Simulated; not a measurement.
**CH3Cl (triplet): one geometry, many settings at distance Cl1–H2 along a hydrogen transfer = 1.279 Å**

Aim: run CH3Cl (triplet) at one geometry under a spread of methods and options, and see what each costs and gives.

The runs use an electronic-structure code, Gaussian basis; the settings change from run to run.

11 further runs of the same task are left out: 1 for a mislabelled method, 8 that didn't finish, 2 set aside as unsound or not needed.

**1. The system**

The geometry derives from fragments relaxed apart (PBE0/def2-TZVP) and kept rigid, so it is no stationary point. A hydrogen atom is moved between rigid fragments.

5 atoms, charge 0, spin multiplicity 3.

Atoms are counted from 1 here; the program's logs count them from 0.

Bond lengths: Cl1–H2 1.279 Å, C3–H4 1.079 Å, C3–H5 1.079 Å. Angles: H4–C3–H5 134.8°.

As a file:

```xyz
5

Cl   -0.7811    0.0000    0.0000
H     0.4977    0.0000    0.0000
C     1.8789    0.0000    0.0000
H     2.2934    0.0000    0.9962
H     2.2934    0.0000   -0.9962
```

**2. CCSD on ROHF/def2-SVP**

in.yaml reads:

```yaml
crystal:
  periodic: [false, false, false]
  atoms:
    - {symbol: Cl, position_ang: [-0.781088, 0.000000, 0.000000]}
    - {symbol: H, position_ang: [0.497712, 0.000000, 0.000000]}
    - {symbol: C, position_ang: [1.878912, 0.000000, 0.000000]}
    - {symbol: H, position_ang: [2.293380, 0.000000, 0.996161]}
    - {symbol: H, position_ang: [2.293380, 0.000000, -0.996161]}
basis:
  gaussian: {orbitals: def2-SVP}
magnetization: {spin_polarized: false, initial_magnetization: 2}
correlation: {method: ccsd, electrons: all}
scf: {lower_state_search: off}
```

Command:

```console
$ dft run in.yaml --threads 1 --pin off --events-out ev --progress --plain --max-ram 2393MiB
```

Log:

```text
Functional definition: HF
  name "HF"
  cite "Fock, Z. Phys. 61, 126 (1930) doi:10.1007/BF01340294"
  parent pbe
  exchange = exact_x
  correlation = 0
these checks for a lower state are left out or cut short: stability, starts, cluster_reference, orbital_swaps, neighbouring_geometries, increment
467 factors; integrals over basis functions are off by at most 1.3e-3 eV
mean field evaluation 1: about -13572.0267 eV, gradient 1.3e1 eV
mean field evaluation 2: about -13572.0282 eV, gradient 1.3e1 eV
mean field evaluation 4: about -13572.9153 eV, gradient 1.6e0 eV
mean field evaluation 8: about -13572.9370 eV, gradient 4.8e-4 eV
mean field -13572.93695781 eV, -498.7962331324 hartree, gradient 2.9e-6 eV, S^2 2.000000; 0 other end points of the search recorded, 0 dependent functions left out
reference -13572.93695781 eV, -498.7962331324 hartree; 14, 12 occupied and 33, 35 virtual orbitals, 467 factors
second order -7.25823674 eV of doubles, -0.13584697 eV of singles
cycle   1  -8.05449522 eV  change   -6.6e-1 eV  update   5.6e-2
cycle   2  -8.27333442 eV  change   -2.2e-1 eV  update   2.1e-2
cycle   3  -8.30414979 eV  change   -3.1e-2 eV  update   1.1e-2
cycle   4  -8.30283722 eV  change    1.3e-3 eV  update   4.5e-3
cycle   5  -8.30281149 eV  change    2.6e-5 eV  update   1.5e-3
cycle   6  -8.30291779 eV  change   -1.1e-4 eV  update   4.6e-4
cycle   7  -8.30293769 eV  change   -2.0e-5 eV  update   1.5e-4
cycle   8  -8.30296847 eV  change   -3.1e-5 eV  update   4.9e-5
cycle   9  -8.30296256 eV  change    5.9e-6 eV  update   1.7e-5
Total energy: -13581.23992037 eV, -499.1013613786 hartree
Checks for a lower state left out: stability, starts, cluster_reference, orbital_swaps, neighbouring_geometries, increment
```

It took 1.1 s on 1 thread of Arm Neoverse V2, shared host.

From the report: correlation -8.3030 eV; T1 0.016; largest double amplitude 0.04.

**3. CCSD/cc-pVDZ**

Changes to in.yaml since step 2:

```diff
@@ -9,5 +9,5 @@
 basis:
-  gaussian: {orbitals: def2-SVP}
-magnetization: {spin_polarized: false, initial_magnetization: 2}
-correlation: {method: ccsd, electrons: all}
-scf: {lower_state_search: off}
+  gaussian: {orbitals: cc-pVDZ}
+magnetization: {spin_polarized: true, initial_magnetization: 2}
+hamiltonian: {xc: {name: B3LYP}, pseudopotentials: {relativity: scalar}}
+correlation: {method: ccsd, electrons: outside_noble_gas}
```

Launched as before.

Log, cut to the lines that bear on the results:

```text
Functional definition: B3LYP
  name "B3LYP"
  cite "Stephens, Devlin, Chabalowski & Frisch, J. Phys. Chem. 98, 11623 (1994) doi:10.1021/j100096a001"
  cite "Becke, Phys. Rev. A 38, 3098 (1988) doi:10.1103/PhysRevA.38.3098"
  cite "Lee, Yang & Parr, Phys. Rev. B 37, 785 (1988) doi:10.1103/PhysRevB.37.785"
  cite "Vosko, Wilk & Nusair, Can. J. Phys. 58, 1200 (1980) doi:10.1139/p80-159"
[...]
457 factors; integrals over basis functions are off by at most 1.2e-3 eV
[...]
mean field -13639.12737342 eV, -501.2286860407 hartree, gradient 1.7e-6 eV, S^2 2.007824; 0 other end points of the search recorded, 0 dependent functions left out
6 core orbitals not correlated: weight in the atoms' cores, before any rotation towards them, 1.000 or more for the frozen orbitals, at most 0.000 for the correlated occupied ones
reference -13612.07117278 eV, -500.2343890065 hartree; 8, 6 occupied and 33, 35 virtual orbitals, 457 factors
second order -7.13090533 eV of doubles, -0.18975901 eV of singles
cycle   1  -7.88837999 eV  change   -5.7e-1 eV  update   5.0e-2
[...]
cycle   9  -8.09578828 eV  change    3.4e-6 eV  update   1.0e-5
Total energy: -13620.16696107 eV, -500.5319037384 hartree
Relativity: scalar
```

It took 1.5 s on 1 thread of Arm Neoverse V2, shared host.

From the report: ⟨S²⟩ of the determinant 2.008 (pure triplet: 2.00); correlation -8.0958 eV; T1 0.012; largest double amplitude 0.04. The orbitals are Kohn-Sham ones, so correlation energy and T1 don't compare with those on Hartree-Fock orbitals.

**4. CCSD/def2-SVP**

Changes to in.yaml since step 3:

```diff
@@ -9,5 +9,6 @@
 basis:
-  gaussian: {orbitals: cc-pVDZ}
-magnetization: {spin_polarized: true, initial_magnetization: 2}
-hamiltonian: {xc: {name: B3LYP}, pseudopotentials: {relativity: scalar}}
-correlation: {method: ccsd, electrons: outside_noble_gas}
+  gaussian: {orbitals: def2-SVP}
+magnetization: {spin_polarized: false, initial_magnetization: 2}
+hamiltonian: {xc: {name: PBE}}
+correlation: {method: ccsd, electrons: all}
+scf: {lower_state_search: off}
```

Same command.

Log, cut to the lines that bear on the results:

```text
Functional definition: PBE
  name "PBE"
  cite "Perdew, Burke & Ernzerhof, Phys. Rev. Lett. 77, 3865 (1996) doi:10.1103/PhysRevLett.77.3865"
  parent pbe
[...]
467 factors; integrals over basis functions are off by at most 1.3e-3 eV
[...]
mean field -13592.62426273 eV, -499.5197282435 hartree, gradient 6.3e-6 eV, S^2 2.000000; 0 other end points of the search recorded, 0 dependent functions left out
reference -13572.50025825 eV, -498.7801847195 hartree; 14, 12 occupied and 33, 35 virtual orbitals, 467 factors
second order -7.56252058 eV of doubles, -0.48041837 eV of singles
cycle   1  -8.49894673 eV  change   -4.6e-1 eV  update   5.4e-2
[...]
cycle   9  -8.72728723 eV  change    1.8e-6 eV  update   1.7e-5
Total energy: -13581.22754548 eV, -499.1009066098 hartree
Checks for a lower state left out: stability, starts, cluster_reference, orbital_swaps, neighbouring_geometries, increment
```

Run time: 1.5 s. Hardware: 1 thread of Arm Neoverse V2, shared host.

From the report: correlation -8.7273 eV; T1 0.016; largest double amplitude 0.04. The orbitals are Kohn-Sham ones, so correlation energy and T1 don't compare with those on Hartree-Fock orbitals.

**5. BCCD(T) on UHF/cc-pVDZ**

Changes to in.yaml since step 4:

```diff
@@ -9,6 +9,5 @@
 basis:
-  gaussian: {orbitals: def2-SVP}
-magnetization: {spin_polarized: false, initial_magnetization: 2}
-hamiltonian: {xc: {name: PBE}}
-correlation: {method: ccsd, electrons: all}
-scf: {lower_state_search: off}
+  gaussian: {orbitals: cc-pVDZ}
+magnetization: {spin_polarized: true, initial_magnetization: 2}
+correlation: {method: bccd_t, electrons: valence}
+output: {forces: true}
```

Launched as before.

Log, cut to the lines that bear on the results:

```text
Functional definition: HF
  name "HF"
  cite "Fock, Z. Phys. 61, 126 (1930) doi:10.1007/BF01340294"
  parent pbe
[...]
458 factors; integrals over basis functions are off by at most 1.2e-3 eV
[...]
mean field -13578.19782483 eV, -498.9895664293 hartree, gradient 4.2e-6 eV, S^2 2.029335; 0 other end points of the search recorded, 0 dependent functions left out
6 core orbitals not correlated: weight in the atoms' cores, before any rotation towards them, 1.000 or more for the frozen orbitals, at most 0.000 for the correlated occupied ones
reference -13578.19782483 eV, -498.9895664293 hartree; 8, 6 occupied and 33, 35 virtual orbitals, 458 factors
second order -6.86048093 eV of doubles, -0.00000000 eV of singles
cycle   1  -7.58822356 eV  change   -7.3e-1 eV  update   5.4e-2
[...]
cycle  12  -7.81928580 eV  change    1.3e-6 eV  update   1.1e-6
perturbative correction -0.15477275 eV, -0.0056877937 hartree
[...]
Total energy: -13586.17188338 eV, -499.2826076761 hartree
Atom 0 at    -0.781088     0.000000     0.000000 Å, force    -3.810629     0.000000    -0.000000 eV/Å
Atom 1 at     0.497712     0.000000     0.000000 Å, force     2.393452    -0.000000    -0.000000 eV/Å
Atom 2 at     1.878912     0.000000     0.000000 Å, force     0.647429     0.000000    -0.000000 eV/Å
Atom 3 at     2.293380     0.000000     0.996161 Å, force     0.384874    -0.000000     0.484924 eV/Å
Atom 4 at     2.293380     0.000000    -0.996161 Å, force     0.384874    -0.000000    -0.484924 eV/Å
Dipole moment:     0.481506    -0.000000     0.000000 e Å
```

It took 4.9 s on 1 thread of Arm Neoverse V2, shared host.

From the report: ⟨S²⟩ of the determinant 2.029 (pure triplet: 2.00); correlation -7.9741 eV; largest double amplitude 0.04.

**6. All runs side by side**

Where basis and cores are those of an earlier UCCSDT(Q)/cc-pVDZ run (-13586.2020 eV), and the state is the same kind, the miss against it is given.

```csv
level,correlated,functions,energy (eV),from UCCSDT(Q) (meV),time
CCSD on ROHF/def2-SVP,all,47,-13581.2399,,1.1 s
"CCSD/cc-pVDZ (on B3LYP orbitals, relativity set)",outside noble gas,47,-13620.1670,,1.5 s
CCSD/def2-SVP (on PBE orbitals),all,47,-13581.2275,,1.5 s
BCCD(T) on UHF/cc-pVDZ,valence,47,-13586.1719,30.2,4.9 s
```

**7. What came out**

| quantity | value |
| --- | --- |
| runs | 4 |
| quickest | CCSD on ROHF/def2-SVP, 1.1 s |
| slowest | BCCD(T) on UHF/cc-pVDZ, 4.9 s |

**Reading.** Total energies in different bases, with other cores or another treatment of relativity can't be set against each other. BCCD(T) on UHF/cc-pVDZ took 5 times as long as CCSD on ROHF/def2-SVP; the jobs differ in more than the method.
